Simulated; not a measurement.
**Rock-salt SnTe (cubic form, which distorts at low temperature)**

Computed with PBEsol-D3(BJ) (plane waves, PAW).

Numerical settings: plane-wave cutoff 520 eV, 10×10×10 k mesh, Fermi–Dirac smearing 0.01 eV, scalar-relativistic PAW data made under PBE.

Cell: relaxed at this level.

```yaml
volume_per_atom: 29.78 Å³/atom
bulk modulus B0: 52.3 GPa
equilibrium_lattice_constant_a: 6.200 Å
band_gap_on_the_k_points_sampled: 0.23 eV
smallest_direct_gap_on_the_k_points_sampled: 0.29 eV
"Γ–Γ gap": 5.70 eV
pressure derivative B′ of the bulk modulus: 4.5
```

Measured, for comparison: band gap 0.3 eV (4 K, zero-point motion not removed, bulk gap, ARPES or transport; rounded; as tabulated in Ando (2013), arXiv:1304.5693); equilibrium volume per atom 31.50 Å³/atom, lattice constant a 6.316 Å (room temperature, no zero-point or thermal correction; as tabulated in Maiti et al. (2022), arXiv:2109.01420); bulk modulus 37.8 GPa (temperature not stated, no zero-point or thermal correction; as tabulated in Toher et al. (2017), arXiv:1611.05714). Computed (rounded) less measured: equilibrium volume per atom -5.5 %, bulk modulus +38 %, lattice constant a -1.8 %. A static lattice is as a rule a little smaller and stiffer than an uncorrected measurement, which narrows the difference in the lattice constant a and would widen misses of the other sign.

Note: symmetry holds this phase in the static calculation, where it need not be a minimum.

The smallest gap of 0.23 eV lies between L and a point close to it. Between the k-points sampled there, the bands may come closer or cross, so the true gap at this level may be smaller or zero. Spin–orbit coupling is not included; it can change the gap strongly.

The computed numbers hold no vibrational or temperature effects.
